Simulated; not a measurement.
# CHAlP (quartet): one geometry, many settings, part 2 of 2

Gaussian basis; the settings change from run to run.

## (5) CCSD on UHF/6-31G*

Input file in.yaml:

```yaml
crystal:
  periodic: [false, false, false]
  atoms:
    - {symbol: Al, position_ang: [0.000000, -0.253363, 1.296835]}
    - {symbol: C, position_ang: [0.000000, 1.076140, -0.019890]}
    - {symbol: P, position_ang: [0.000000, -0.266821, -1.120624]}
    - {symbol: H, position_ang: [0.000000, 2.158231, -0.041450]}
basis:
  gaussian: {orbitals: "6-31G*"}
magnetization: {spin_polarized: true, initial_magnetization: 3}
correlation: {method: ccsd, electrons: valence, diis_vectors: 12}
scf: {omitted_lower_state_checks: [cluster_reference]}
```

On the command line:

```sh
$ dft run in.yaml --threads 1 --pin off --events-out ev --progress --plain --max-ram 2393MiB
```

Standard output:

```text
Functional definition: HF
  name "HF"
  cite "Fock, Z. Phys. 61, 126 (1930) doi:10.1007/BF01340294"
  parent pbe
  exchange = exact_x
  correlation = 0
these checks for a lower state are left out or cut short: cluster_reference
506 factors; integrals over basis functions are off by at most 6.9e-4 eV
mean field evaluation 1: about -16894.4514 eV, gradient 1.7e1 eV
mean field evaluation 2: about -16894.4976 eV, gradient 1.7e1 eV
mean field evaluation 4: about -16896.6201 eV, gradient 2.5e0 eV
mean field evaluation 8: about -16896.7453 eV, gradient 2.7e-1 eV
mean field evaluation 16: about -16894.7690 eV, gradient 9.6e0 eV
mean field evaluation 32: about -16896.7303 eV, gradient 1.2e0 eV
mean field evaluation 64: about -16896.1070 eV, gradient 1.0e-3 eV
mean field evaluation 96: about -16896.1070 eV, gradient 2.7e-6 eV
mean field evaluation 128: about -16896.7369 eV, gradient 5.3e-1 eV
mean field evaluation 160: about -16896.7718 eV, gradient 1.1e-1 eV
mean field evaluation 192: about -16896.7702 eV, gradient 1.1e-1 eV
mean field -16896.77263696 eV, -620.9449413644 hartree, gradient 2.9e-6 eV, S^2 4.095301; 14 other end points of the search recorded, 0 dependent functions left out
11 core orbitals not correlated: weight in the atoms' cores, before any rotation towards them, 1.000 or more for the frozen orbitals, at most 0.000 for the correlated occupied ones
reference -16896.77263696 eV, -620.9449413644 hartree; 8, 5 occupied and 36, 39 virtual orbitals, 506 factors
second order -6.44739143 eV of doubles, -0.00000000 eV of singles
cycle   1  -6.86904897 eV  change   -4.2e-1 eV  update   1.2e-1
cycle   2  -7.29146783 eV  change   -4.2e-1 eV  update   6.0e-2
cycle   3  -7.47993065 eV  change   -1.9e-1 eV  update   4.9e-2
cycle   4  -7.56407582 eV  change   -8.4e-2 eV  update   3.0e-2
cycle   5  -7.58066810 eV  change   -1.7e-2 eV  update   1.6e-2
cycle   6  -7.60344881 eV  change   -2.3e-2 eV  update   1.1e-2
cycle   7  -7.61410029 eV  change   -1.1e-2 eV  update   8.4e-3
cycle   8  -7.62107120 eV  change   -7.0e-3 eV  update   4.8e-3
cycle   9  -7.62428876 eV  change   -3.2e-3 eV  update   2.4e-3
cycle  10  -7.62454382 eV  change   -2.6e-4 eV  update   9.1e-4
cycle  11  -7.62466832 eV  change   -1.2e-4 eV  update   3.9e-4
cycle  12  -7.62452861 eV  change    1.4e-4 eV  update   1.7e-4
cycle  13  -7.62452080 eV  change    7.8e-6 eV  update   7.2e-5
cycle  14  -7.62452731 eV  change   -6.5e-6 eV  update   3.0e-5
cycle  15  -7.62451652 eV  change    1.1e-5 eV  update   1.3e-5
Total energy: -16904.39715347 eV, -621.2251371783 hartree
Checks for a lower state left out: cluster_reference
```

It took 15 s on 1 thread of Intel Xeon at 2.50GHz, shared host.

From the report: ⟨S²⟩ of the determinant 4.095 (pure quartet: 3.75); correlation -7.6245 eV; T1 0.089; largest double amplitude 0.08.

## (6) MRCISD+Q(3,5)/STO-3G

Input file in.yaml:

```yaml
crystal:
  periodic: [false, false, false]
  atoms:
    - {symbol: Al, position_ang: [0.000000, -0.253363, 1.296835]}
    - {symbol: C, position_ang: [0.000000, 1.076140, -0.019890]}
    - {symbol: P, position_ang: [0.000000, -0.266821, -1.120624]}
    - {symbol: H, position_ang: [0.000000, 2.158231, -0.041450]}
basis:
  gaussian: {orbitals: STO-3G}
magnetization: {spin_polarized: false, initial_magnetization: 3}
correlation: {method: fic_mrcisd_q, electrons: all, active_space: {window: {electrons: 3, orbitals: 5}}}
accuracy: high
scf: {lower_state_search: off}
```

Launched as before.

Standard output:

```text
Functional definition: HF
  name "HF"
  cite "Fock, Z. Phys. 61, 126 (1930) doi:10.1007/BF01340294"
  parent pbe
  exchange = exact_x
  correlation = 0
these checks for a lower state are left out or cut short: stability, starts, cluster_reference, orbital_swaps, neighbouring_geometries, increment
447 factors; integrals over basis functions are off by at most 2.5e-9 eV
mean field evaluation 1: about -16698.0559 eV, gradient 1.4e1 eV
mean field evaluation 2: about -16698.1089 eV, gradient 1.4e1 eV
mean field evaluation 4: about -16699.3946 eV, gradient 2.8e0 eV
mean field evaluation 8: about -16699.4546 eV, gradient 1.7e-1 eV
mean field evaluation 16: about -16699.4548 eV, gradient 2.2e-8 eV
mean field -16699.45476431 eV, -613.6936432914 hartree, gradient 2.2e-8 eV, S^2 3.750000; 0 other end points of the search recorded, 0 dependent functions left out
reference -16699.45476431 eV, -613.6936432914 hartree; 19, 16 occupied and 5, 8 virtual orbitals, 447 factors
state -16699.50140606 eV, -613.6953573441 hartree
contracted CI cycle   1: correlation 0.00000000 eV, 0.0000000000 hartree, residual 1.37e1 eV
contracted CI cycle   2: correlation -3.38934431 eV, -0.1245561061 hartree, residual 3.30e0 eV
contracted CI cycle   3: correlation -3.69742391 eV, -0.1358778225 hartree, residual 1.20e0 eV
contracted CI cycle   4: correlation -3.73874716 eV, -0.1373964239 hartree, residual 4.63e-1 eV
contracted CI cycle   5: correlation -3.74492739 eV, -0.1376235432 hartree, residual 1.82e-1 eV
contracted CI cycle   6: correlation -3.74591433 eV, -0.1376598125 hartree, residual 6.97e-2 eV
contracted CI cycle   7: correlation -3.74603972 eV, -0.1376644206 hartree, residual 2.43e-2 eV
contracted CI cycle   8: correlation -3.74605489 eV, -0.1376649780 hartree, residual 9.11e-3 eV
contracted CI cycle   9: correlation -3.74605716 eV, -0.1376650615 hartree, residual 3.67e-3 eV
contracted CI cycle  10: correlation -3.74605750 eV, -0.1376650738 hartree, residual 1.28e-3 eV
contracted CI cycle  11: correlation -3.74605753 eV, -0.1376650752 hartree, residual 4.65e-4 eV
contracted CI cycle  12: correlation -3.74605754 eV, -0.1376650754 hartree, residual 1.67e-4 eV
contracted CI cycle  13: correlation -3.74605754 eV, -0.1376650754 hartree, residual 6.40e-5 eV
contracted CI cycle  14: correlation -3.74605754 eV, -0.1376650754 hartree, residual 2.69e-5 eV
contracted CI cycle  15: correlation -3.74605754 eV, -0.1376650754 hartree, residual 1.03e-5 eV
state -16699.50140606 eV, -613.6953573441 hartree; corrected -16703.68998965 eV, -613.8492849520 hartree
Total energy: -16703.68998965 eV, -613.8492849520 hartree
Checks for a lower state left out: stability, starts, cluster_reference, orbital_swaps, neighbouring_geometries, increment
```

Wall time 3.1 s (1 thread of Intel Xeon at 2.50GHz, shared host).

From the report: 6 determinants; active occupations 1.00, 1.00, 1.00, 0.00, 0.00.

## (7) MRCISD+Q(relaxed)(3,7)/6-31G

Input file in.yaml:

```yaml
crystal:
  periodic: [false, false, false]
  atoms:
    - {symbol: Al, position_ang: [0.000000, -0.253363, 1.296835]}
    - {symbol: C, position_ang: [0.000000, 1.076140, -0.019890]}
    - {symbol: P, position_ang: [0.000000, -0.266821, -1.120624]}
    - {symbol: H, position_ang: [0.000000, 2.158231, -0.041450]}
basis:
  gaussian: {orbitals: 6-31G}
magnetization: {spin_polarized: false, initial_magnetization: 3}
correlation: {method: fic_mrcisd_q_relaxed, electrons: outside_noble_gas, active_space: {window: {electrons: 3, orbitals: 7}}}
```

Launched as before.

Standard output:

```text
Functional definition: HF
  name "HF"
  cite "Fock, Z. Phys. 61, 126 (1930) doi:10.1007/BF01340294"
  parent pbe
  exchange = exact_x
  correlation = 0
437 factors; integrals over basis functions are off by at most 2.4e-4 eV
mean field evaluation 1: about -16893.2266 eV, gradient 1.8e1 eV
mean field evaluation 2: about -16893.2321 eV, gradient 1.8e1 eV
mean field evaluation 4: about -16894.7561 eV, gradient 3.1e0 eV
mean field evaluation 8: about -16894.8872 eV, gradient 2.1e-1 eV
mean field evaluation 16: about -16892.2111 eV, gradient 1.6e1 eV
mean field evaluation 32: about -16892.9494 eV, gradient 1.1e1 eV
mean field evaluation 64: about -16893.5267 eV, gradient 8.0e-1 eV
mean field evaluation 96: about -16893.4088 eV, gradient 9.6e-2 eV
mean field -16894.89098549 eV, -620.8757919482 hartree, gradient 2.0e-6 eV, S^2 3.750000; 14 other end points of the search recorded, 0 dependent functions left out
reference -16894.89098549 eV, -620.8757919482 hartree; 19, 16 occupied and 18, 21 virtual orbitals, 437 factors
state -16895.02482003 eV, -620.8807102770 hartree
contracted CI cycle   1: correlation 0.00000000 eV, 0.0000000000 hartree, residual 1.53e1 eV
contracted CI cycle   2: correlation -4.21096894 eV, -0.1547502543 hartree, residual 3.50e0 eV
contracted CI cycle   3: correlation -4.51316820 eV, -0.1658558721 hartree, residual 1.15e0 eV
contracted CI cycle   4: correlation -4.54922524 eV, -0.1671809442 hartree, residual 4.77e-1 eV
contracted CI cycle   5: correlation -4.55580310 eV, -0.1674226758 hartree, residual 2.09e-1 eV
contracted CI cycle   6: correlation -4.55710349 eV, -0.1674704644 hartree, residual 8.76e-2 eV
contracted CI cycle   7: correlation -4.55735019 eV, -0.1674795305 hartree, residual 4.10e-2 eV
contracted CI cycle   8: correlation -4.55740299 eV, -0.1674814707 hartree, residual 1.96e-2 eV
contracted CI cycle   9: correlation -4.55741644 eV, -0.1674819650 hartree, residual 1.06e-2 eV
contracted CI cycle  10: correlation -4.55742019 eV, -0.1674821030 hartree, residual 5.26e-3 eV
contracted CI cycle  11: correlation -4.55742112 eV, -0.1674821372 hartree, residual 2.68e-3 eV
contracted CI cycle  12: correlation -4.55742132 eV, -0.1674821444 hartree, residual 1.12e-3 eV
contracted CI cycle  13: correlation -4.55742136 eV, -0.1674821457 hartree, residual 4.75e-4 eV
state -16895.02482003 eV, -620.8807102770 hartree; corrected -16900.13962368 eV, -621.0686758443 hartree
Total energy: -16900.13962368 eV, -621.0686758443 hartree
```

It took 21 s on 1 thread of Intel Xeon at 2.50GHz, shared host.

From the report: 20 determinants; active occupations 0.99, 0.99, 0.99, 0.01, 0.01, 0.00, 0.00.

## (8) The runs in one table

Where basis and cores are those of an earlier RCCSDT(Q)/cc-pVDZ run (-16906.2945 eV), and the state is the same kind, the miss against it is given.

| level | correlated | functions | energy (eV) | from RCCSDT(Q) (meV) | time |
| --- | --- | --- | --- | --- | --- |
| CCSD(T)/cc-pVDZ (on B3LYP orbitals) | valence | 55 | -16906.1105 | 184.0 | 12 s |
| CCSDT(Q) on UHF/STO-3G | outside noble gas | 24 | -16703.6215 |  | 33 s |
| BCCD on ROHF/STO-3G | outside noble gas | 24 | -16703.3542 |  | 2.4 s |
| CCSD on UHF/6-31G* | valence | 55 | -16904.3972 |  | 15 s |
| MRCISD+Q(3,5)/STO-3G | all | 24 | -16703.6900 |  | 3.1 s |
| MRCISD+Q(relaxed)(3,7)/6-31G | outside noble gas | 37 | -16900.1396 |  | 21 s |

## (9) Summary of results

What follows sums up all 2 parts.

| quantity | value |
| --- | --- |
| runs | 6 |
| quickest | BCCD on ROHF/STO-3G, 2.4 s |
| slowest | CCSDT(Q) on UHF/STO-3G, 33 s |

In words: Total energies in different bases, with other cores or another treatment of relativity can't be set against each other. CCSDT(Q) on UHF/STO-3G took 14 times as long as BCCD on ROHF/STO-3G; the jobs differ in more than the method. Cores frozen from Kohn-Sham orbitals shift the total energy.
